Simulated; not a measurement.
# Polymorphs of Ru2N3

Method: DFT PBE, scalar-relativistic, plane waves, PAW.

All energies are static (0 K, no zero-point motion). The comparison covers the computed candidates alone. For metals, differences of a few meV/atom aren't resolved. Weakly bound directions are ill-defined at this level, which has no dispersion term (Ru2N3 R-3m). No run is spin-polarised.

```csv
#,started from,space group,atoms,V (Å³/atom),ΔE (meV/atom),gap on mesh (eV)
1,"tetradymite type, changed",R-3m (No. 166),5,13.1,0,0.00
2,A-type sesquioxide type,P-3m1 (No. 164),5,9.8,184,0.00
3,sites of a reported Mg3P2 cell,Pn-3m (No. 224),10,10.7,296,0.00
```

The lowest structure: Space group R-3m (No. 166), trigonal, a = 3.072 Å, c = 24.066 Å. Ru is coordinated by 3 N at 1.90 Å and 3 N at 2.28 Å; N on Wyckoff site a (1 atom of the primitive cell) has 6 Ru at 2.28 Å; N on Wyckoff site c (2 atoms of the primitive cell) has 3 Ru at 1.90 Å. Its energy against the elements is 0.71 eV/atom, so it is unstable even against them. The zero of energy is the lowest elemental structures computed at the same level (N₂ as a molecule); no fitted shifts are applied.

```cif
data_structure
_symmetry_space_group_name_H-M 'R-3m:H'
_symmetry_Int_Tables_number 166
_cell_length_a 3.0719
_cell_length_b 3.0719
_cell_length_c 24.0659
_cell_angle_alpha 90.000
_cell_angle_beta 90.000
_cell_angle_gamma 120.000
_cell_volume 196.68
loop_
_atom_site_label
_atom_site_type_symbol
_atom_site_symmetry_multiplicity
_atom_site_Wyckoff_symbol
_atom_site_fract_x
_atom_site_fract_y
_atom_site_fract_z
_atom_site_occupancy
Ru1 Ru 6 c 0.33333 0.66667 0.05981 1
N1 N 3 a 0.00000 0.00000 0.00000 1
N2 N 6 c 0.00000 0.00000 0.24539 1
```

The second: Space group P-3m1 (No. 164), trigonal, a = 3.259 Å, c = 5.321 Å. Ru is coordinated by 4 N at 2.00–2.05 Å and 3 N at 2.29 Å; N on Wyckoff site a (1 atom of the primitive cell) has 6 Ru at 2.29 Å and 6 N at 2.73 Å (next N at 3.26 Å); N on Wyckoff site d (2 atoms of the primitive cell) has 4 Ru at 2.00–2.05 Å and 3 N at 2.33 Å (next N at 2.73 Å).

Cost: 8 of the runs behind this (inputs of 2 to 10 atoms) took 4 s to 9.2 min of wall time each (median 33 s), on 1 to 4 threads of various Arm Neoverse and Intel Xeon processors (where recorded). For example: PBE relaxation (2 atoms), 25 s on one thread; PBE cell relaxation (5 runs, 2 to 10 atoms), 22 s to 9.2 min each on 1 to 2 threads. Launch command of the longest: `dft run input.yaml --threads 1 --pin off --max-ram 2560MiB --backend cpu --events-out ev --progress --plain --runs-dir out`. Each time covers all that its run computed. Some hosts were shared, and the program was a development build.
